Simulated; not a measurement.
For zinc-blende HgTe, r²SCAN (PAW) gives:

```
Item                                  Result
------------------------------  ------------
equilibrium lattice constant a       6.573 Å
bulk modulus B0                     40.1 GPa
cohesive energy                 1.57 eV/atom
band gap at the measured cell        0.00 eV
```

### Question
What does PBE0 (plane waves, PAW) give for the same quantities?

### Answer

- lattice constant a: 6.558 Å (decreases by 0.2 %)
- bulk modulus: 41.5 GPa (rises by 3.5 %)
- cohesive energy: 1.47 eV/atom (falls by 0.10 eV/atom)
- band gap at the measured cell: 0.51 eV (rises by 0.51 eV)

For comparison: lattice constant a 6.46 Å (measured, room temperature, no zero-point or thermal correction; as tabulated in Cava et al. (2013), arXiv:1302.1059); bulk modulus 42.3 GPa (measured, temperature not stated, no zero-point or thermal correction; as tabulated in Toher et al. (2017), arXiv:1611.05714).

Changes are worked out from the printed values.

Unless a cell is named, each level is at its own relaxed cell (r²SCAN 35.50, PBE0 35.25 Å³/atom).

Levels without +SOC leave out spin–orbit coupling, which shifts energies and cells of such heavy elements.

Spin–orbit coupling is included only where a level's name says +SOC; with heavier elements it mostly lowers gaps and can invert bands. A gap of zero means that the bands touch or overlap. Density-functional gaps are differences of (generalised) Kohn–Sham levels.

The program's density-functional and Hartree–Fock values are scalar-relativistic unless marked +SOC, with PAW data made under PBE.
